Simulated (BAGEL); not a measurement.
# NEVPT2(6,5)/aug-cc-pVTZ (density fitting with cc-pvqz-jkfit) run of NH (imidogen)

Aim: the vertical ionisation energy of NH (imidogen) at NEVPT2(6,5)/aug-cc-pVTZ (density fitting with cc-pvqz-jkfit), from 2 runs. 

The calculation is run with BAGEL 1.2.2.

2 further runs of the same task are left out: 2 set aside as unsound or not needed. Runs told in other sessions of the task aren't counted.

**What is known from experiment.**

Q: What is the bond length?
A: The isotope-independent Born–Oppenheimer equilibrium distance is 103.606721 ± 0.000013 pm, derived from a Dunham analysis of rotational and ro-vibrational data for NH, ¹⁵NH, ND and ¹⁵ND [1].

Q: What are the rotational constants of ¹⁵ND?
A: Millimetre and submillimetre-wave spectroscopy of a discharge in ¹⁵N₂, D₂ and argon, in a cell cooled by liquid nitrogen, gives B₀ = 261083.4809 ± 0.0096 MHz and B₁ = 253597.797 ± 0.024 MHz, with 1σ statistical errors [1]. Zero-point motion places B₀ about 1.4 % below the equilibrium constant, as half the step from B₀ to B₁ shows.

Q: How large is the spin-spin splitting?
A: For ¹⁵ND in v = 0, the same spectra give the electron spin-spin parameter λ₀ = 27544.852 ± 0.022 MHz [1]; the zero-field splitting D is 2λ.

Q: What are the hyperfine constants?
A: In v = 0 of ¹⁵ND, the Fermi contact constants b_F are −26.519 ± 0.020 MHz for ¹⁵N and −10.062 ± 0.021 MHz for D, and the dipolar constants c are 95.154 ± 0.056 MHz and 14.236 ± 0.078 MHz [1]. The deuterium quadrupole coupling eQq is 0.271 ± 0.093 MHz [1], so its 1σ error is about a third of the value.

Q: Where does NH emit?
A: A peak at 336.0 nm in the optical emission of an Ar/H₂/N₂ hollow cathode discharge is attributed, with reference to earlier work, to the A ³Π–X ³Σ⁻ band [2]. It is the position of an emission band, not a vertical excitation energy.

Sources

[1] "The rotational spectrum of $^{15}$ND. Isotopic-independent Dunham-type analysis of the imidogen radical" (2018, arXiv:1811.02370)
[2] "Generation of Ammonia in a Pulsed Hollow Cathode Discharge Operated in an Ar/H2/N2 Gas Mixture Detected by Fourier Transform Infrared" (2024, doi:10.1021/acssuschemeng.4c08054)

The runs below aren't set against these values.

## Step 1: The structure to begin with

NH: 2 atoms, total charge 0, spin state triplet. SMILES: `[NH]`. The bond length is the measured one.

Bond lengths: N1–H2 1.036 Å.

## Step 2: A single-point energy at NEVPT2(6,5)/aug-cc-pVTZ (density fitting with cc-pvqz-jkfit)

job.json reads:

```json
{ "bagel": [

{
  "title": "molecule",
  "basis": "aug-cc-pvtz.json",
  "df_basis": "cc-pvqz-jkfit",
  "angstrom": true,
  "geometry": [
    { "atom": "N", "xyz": [    0.000000,    0.000000,    0.000000 ] },
    { "atom": "H", "xyz": [    0.000000,    0.000000,    1.036210 ] }
  ]
},
{ "title": "hf" },
{ "title": "casscf", "nstate": 1, "nact": 5, "nclosed": 1, "nspin": 2, "maxiter": 200, "natocc": true },
{ "title": "nevpt2", "nstate": 1, "nact": 5, "nclosed": 1, "nspin": 2, "maxiter": 200, "natocc": true, "ncore": 1 },
{ "title": "print", "file": "orbitals.molden", "orbitals": true }

]}
```

The basis set aug-cc-pVTZ is read from a file made from the Basis Set Exchange's data (not shown).

Launch:

```console
BAGEL_NUM_THREADS=1 BAGEL job.json > job.out
```

Output:

```text
* using 1 threads per process

  ===============================================================
  ===============================================================

  *** Geometry ***

  { "atom" : "N", "xyz" : [      0.000000,      0.000000,      0.000000 ] },
  { "atom" : "H", "xyz" : [      0.000000,      0.000000,      1.958153 ] },

  Number of auxiliary basis functions:      157

  Since a DF basis is specified, we compute 2- and 3-index integrals:
    o Being stored without compression. Storage requirement is 0.006 GB

  Number of basis functions:       69
  Number of electrons      :        8

    * METHOD: MOLECULE                             0.02

  *** RHF ***

  === Nuclear Repulsion ===
     3.5747970727

      * DIIS with orbital gradients will be used.

  === RHF iteration (aug-cc-pvtz.json) ===
      0        -54.84946350          0.01273265           0.00
      1        -54.87349300          0.00383534           0.00
      2        -54.87649549          0.00088587           0.00
      3        -54.87664608          0.00010092           0.00
      4        -54.87664900          0.00001352           0.00
      5        -54.87664906          0.00000300           0.00
      6        -54.87664906          0.00000079           0.00
      7        -54.87664906          0.00000017           0.00
      8        -54.87664906          0.00000003           0.00
      9        -54.87664906          0.00000001           0.00
     10        -54.87664906          0.00000000           0.00
    * SCF iteration converged.

    * Permanent dipole moment:
           (   -0.000000,     0.000000,    -0.642919) a.u.

    * METHOD: HF                                   0.05

  ---------------------------
      CASSCF calculation
  ---------------------------

    * nstate   :      1
    * nclosed  :      1
    * nact     :      5
    * nvirt    :     63
  === CASSCF iteration (aug-cc-pvtz.json) ===

    * Using the second-order algorithm

      0  0       -54.87426628     2.88e-02      0.00

      1  0       -54.97279478     4.47e-03      0.03

      2  0       -54.98139343     1.77e-03      0.02

      3  0       -54.99649020     1.80e-03      0.03

      4  0       -54.99973425     1.03e-03      0.03

      5  0       -55.00051011     4.30e-04      0.03

      6  0       -55.00065181     1.66e-04      0.03

      7  0       -55.00067357     6.27e-05      0.03

      8  0       -55.00067673     2.36e-05      0.03

      9  0       -55.00067718     9.00e-06      0.03

     10  0       -55.00067724     3.46e-06      0.03

     11  0       -55.00067725     1.33e-06      0.03

     12  0       -55.00067725     5.11e-07      0.03

     13  0       -55.00067725     1.96e-07      0.03

     14  0       -55.00067725     7.51e-08      0.03

     15  0       -55.00067725     2.87e-08      0.03

     16  0       -55.00067725     1.09e-08      0.03

     17  0       -55.00067725     4.17e-09      0.02

    * Second-order optimization converged. *

     guess   0:   closed 11...                open ..11.

  === FCI iteration ===

      0  0       -54.97437589     2.94e-02      0.00
      1  0       -54.99979563     5.36e-03      0.00
      2  0       -55.00062986     1.07e-03      0.00
      3  0       -55.00067495     2.25e-04      0.00
      4  0       -55.00067723     3.23e-05      0.00
      5  0       -55.00067725     3.14e-06      0.00
      6  0       -55.00067725     8.33e-07      0.00
      7  0       -55.00067725     3.26e-08      0.00
      8  0 *     -55.00067725     3.98e-15      0.00

     * ci vector, state   0, <S^2> = 2.0000
       22aa.     0.9914880472
       2.aa2    -0.1031107924

    * METHOD: CASSCF                               0.50

    * freezing 1 orbital

  === DF-NEVPT2 calculation ===

    * 3-index integral transformation done
    * assembly done

      NEVPT2 correlation energy:   -0.1197083435      0.01

          (+0)      0.0000000000
          (+0)'     0.0000000000
          (+1)      0.0000000000
          (+1)'     0.0000000000
          (+2)      0.0000000000
          (-1)      0.0000000000
          (-1)'    -0.0513258778
          (-2)     -0.0683824658

      NEVPT2 total energy:        -55.1203855968

    * METHOD: NEVPT2                               0.05

    * METHOD: PRINT                                0.01

  ===============================================================
```

Run time: 0.78 s. Hardware: 1 thread of Arm Neoverse V2, shared host.

## Step 3: The doublet cation

nevpt2.json reads:

```json
{ "bagel": [

{
  "title": "molecule",
  "basis": "aug-cc-pvtz.json",
  "df_basis": "cc-pvqz-jkfit",
  "angstrom": true,
  "geometry": [
    { "atom": "N", "xyz": [       0.000000,       0.000000,       0.000000 ] },
    { "atom": "H", "xyz": [       0.000000,       0.000000,       1.036210 ] }
  ]
},

{ "title": "hf", "charge": 2 },

{ "title": "casscf", "nstate": 1, "nact": 5, "nclosed": 1, "charge": 1, "nspin": 1, "maxiter": 200, "natocc": true },

{
  "title": "nevpt2",
  "nstate": 1,
  "nact": 5,
  "nclosed": 1,
  "charge": 1,
  "nspin": 1,
  "maxiter": 200,
  "natocc": true,
  "ncore": 1
},

{ "title": "print", "file": "orbitals.molden", "orbitals": true }

]}
```

The basis set aug-cc-pVTZ is read from a file made from the Basis Set Exchange's data (not shown).

Launch:

```console
BAGEL_NUM_THREADS=1 BAGEL nevpt2.json > nevpt2.out
```

Output:

```text
* using 1 threads per process

  ===============================================================
  ===============================================================

  *** Geometry ***

  { "atom" : "N", "xyz" : [      0.000000,      0.000000,      0.000000 ] },
  { "atom" : "H", "xyz" : [      0.000000,      0.000000,      1.958153 ] },

  Number of auxiliary basis functions:      157

  Since a DF basis is specified, we compute 2- and 3-index integrals:
    o Being stored without compression. Storage requirement is 0.006 GB

  Number of basis functions:       69
  Number of electrons      :        8

    * METHOD: MOLECULE                             0.02

  *** RHF ***

  === Nuclear Repulsion ===
     3.5747970727

      * DIIS with orbital gradients will be used.

  === RHF iteration (aug-cc-pvtz.json) ===
      0        -53.41247921          0.03078567           0.00
      1        -53.53219659          0.00360607           0.00
      2        -53.53468460          0.00066631           0.00
      3        -53.53477837          0.00009780           0.00
      4        -53.53478049          0.00000819           0.00
      5        -53.53478050          0.00000056           0.00
      6        -53.53478050          0.00000006           0.00
      7        -53.53478050          0.00000000           0.00
    * SCF iteration converged.

    * Permanent dipole moment:
           (    0.000000,     0.000000,    -0.740427) a.u.

    * METHOD: HF                                   0.04

  ---------------------------
      CASSCF calculation
  ---------------------------

    * nstate   :      1
    * nclosed  :      1
    * nact     :      5
    * nvirt    :     63
  === CASSCF iteration (aug-cc-pvtz.json) ===

    * Using the second-order algorithm

      0  0       -54.50240296     3.03e-02      0.00

      1  0       -54.54770141     2.71e-03      0.03

      2  0       -54.55423148     7.39e-04      0.03

      3  0       -54.55429033     1.50e-04      0.03

      4  0       -54.55429274     3.46e-05      0.03

      5  0       -54.55429290     8.19e-06      0.03

      6  0       -54.55429291     2.03e-06      0.03

      7  0       -54.55429291     5.39e-07      0.03

      8  0       -54.55429291     1.54e-07      0.03

      9  0       -54.55429291     4.76e-08      0.02

     10  0       -54.55429291     1.55e-08      0.02

     11  0       -54.55429291     5.24e-09      0.02

    * Second-order optimization converged. *

     guess   0:   closed 11...                open ..1..

  === FCI iteration ===

      0  0       -54.50446981     2.69e-02      0.00
      1  0       -54.55007390     8.31e-03      0.00
      2  0       -54.55416627     1.30e-03      0.00
      3  0       -54.55428712     2.97e-04      0.00
      4  0       -54.55429259     6.80e-05      0.00
      5  0       -54.55429290     1.51e-05      0.00
      6  0       -54.55429291     1.72e-06      0.00
      7  0       -54.55429291     2.82e-07      0.00
      8  0       -54.55429291     6.17e-08      0.00
      9  0       -54.55429291     5.81e-09      0.00
     10  0       -54.55429291     7.36e-10      0.00
     11  0       -54.55429291     1.15e-10      0.00
     12  0 *     -54.55429291     5.17e-12      0.00

     * ci vector, state   0, <S^2> = 0.7500
       22a..     0.9781976849
       2.a2.     0.1736731006
       .2a.2     0.0775713019

    * METHOD: CASSCF                               0.29

    * freezing 1 orbital

  === DF-NEVPT2 calculation ===

    * 3-index integral transformation done
    * assembly done

      NEVPT2 correlation energy:   -0.0781954568      0.01

          (+0)      0.0000000000
          (+0)'     0.0000000000
          (+1)      0.0000000000
          (+1)'     0.0000000000
          (+2)      0.0000000000
          (-1)      0.0000000000
          (-1)'    -0.0377996280
          (-2)     -0.0403958288

      NEVPT2 total energy:        -54.6324883673

    * METHOD: NEVPT2                               0.05

    * METHOD: PRINT                                0.01

  ===============================================================
```

It took 0.56 s on 1 thread of Arm Neoverse V2, shared host.

## Step 4: Outcome

Level: NEVPT2(6,5)/aug-cc-pVTZ (density fitting with cc-pvqz-jkfit), 1 core orbital frozen.

| quantity | value |
| --- | --- |
| triplet NH: total energy | -55.12039 Eh |
| doublet cation: total energy | -54.63249 Eh |
| vertical ionisation energy (to the doublet cation) | 13.276 eV |

**Reading.** The vertical ionisation energy comes to 13.28 eV (1281 kJ/mol).
